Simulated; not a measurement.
## Property card for NbSi2

NbSi$_{2}$:
```cif
data_Nb3Si6
_chemical_formula_sum 'Nb3 Si6'
_space_group_name_H-M_alt 'P6222'
_space_group_IT_number 180
_space_group_name_Hall 'P 62 2 (0 0 4)'
_cell_length_a 4.79616
_cell_length_b 4.79616
_cell_length_c 6.57790
_cell_angle_alpha 90.000
_cell_angle_beta 90.000
_cell_angle_gamma 120.000
loop_
_atom_site_label
_atom_site_type_symbol
_atom_site_symmetry_multiplicity
_atom_site_Wyckoff_symbol
_atom_site_fract_x
_atom_site_fract_y
_atom_site_fract_z
_atom_site_occupancy
Nb1 Nb 3 c 0.50000 0.00000 0.00000 1
Si1 Si 6 i 0.15829 0.31657 0.00000 1
```

Space group P6_222 (No. 180); conventional cell a = b = 4.7962 Å, c = 6.5779 Å, α = β = 90.00°, γ = 120.00°.

Method: the unnamed program at the r²SCAN level (PAW). Geometry: relaxed at this level of theory. Other levels are named where they apply.

### Cell and energy

| Quantity | Value |
|---|---|
| Volume per atom | 14.56 Å³ |
| Density | 5.67 g/cm³ |
| Formation energy from the elements (no fitted shifts) | -0.54 eV/atom |

### Electronic structure

| Property | Result |
|---|---|
| Electronic character | metallic (no gap) |
| Density of states at the Fermi level | 0.35 states/eV per atom (mean over ±0.08 eV) |
| Gap with spin–orbit coupling | none (metallic) |

### Mechanics

| Item | Value |
|---|---|
| Bulk modulus (Birch–Murnaghan fit) | 182 GPa |
| Pressure derivative B′ | 4.4 |

### Charges

| Quantity | Value |
|---|---|
| Bader charges | Nb +0.90, Si -0.45 e |

Measured values beside these (the calculation is for a static lattice, so differences also hold thermal and zero-point effects unless the basis says static lattice):

| quantity | measured | r²SCAN | basis and source |
|---|---|---|---|
| ΔH_f (eV/atom) | -0.56 | -0.54 | room temperature; 298 K; as given in Amanda Wang, Ryan Kingsbury, Matthew McDermott et al., Scientific Reports (2021), doi:10.1038/s41598-021-94550-5 |

The r²SCAN relaxation kept the symmetry of its start. The run is not spin-polarised. The references are the lowest solids computed at this level, not always the standard phases. Scalar-relativistic: spin–orbit coupling is off unless named, which matters more the heavier the elements.

Potentials: the later of the program's two PAW sets.
